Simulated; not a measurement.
According to PBE in a plane-wave PAW code, MgB$_{2}$ in the hexagonal phase (P6/mmm; Mg on 1a, B on 2d) relaxes to a = 3.072 Å, c = 3.536 Å. Its formation energy from the elements is -131 meV/atom, with no fitted shifts.

Electronic character: metallic (no gap).

The bulk modulus is 143 GPa.

Measured, for comparison: a (Å) 3.083 [room temperature; 300 K; as given in I. Loa, K. Kunc, K. Syassen et al., Physical review. B, Condensed matter (2002), arXiv:cond-mat/0206051] against 3.072; c (Å) 3.521 [room temperature; 300 K; as given in I. Loa, K. Kunc, K. Syassen et al., Physical review. B, Condensed matter (2002), arXiv:cond-mat/0206051] against 3.536; ΔH_f (eV/atom) -0.32 [room temperature; 298 K; as given in Amanda Wang, Ryan Kingsbury, Matthew McDermott et al., Scientific Reports (2021), doi:10.1038/s41598-021-94550-5] against -0.13. The calculation is for a static lattice.

The PBE relaxation kept the symmetry of its start. The references are the lowest solids computed at this level, not always the standard phases.

Potentials: the later of the program's two PAW sets.
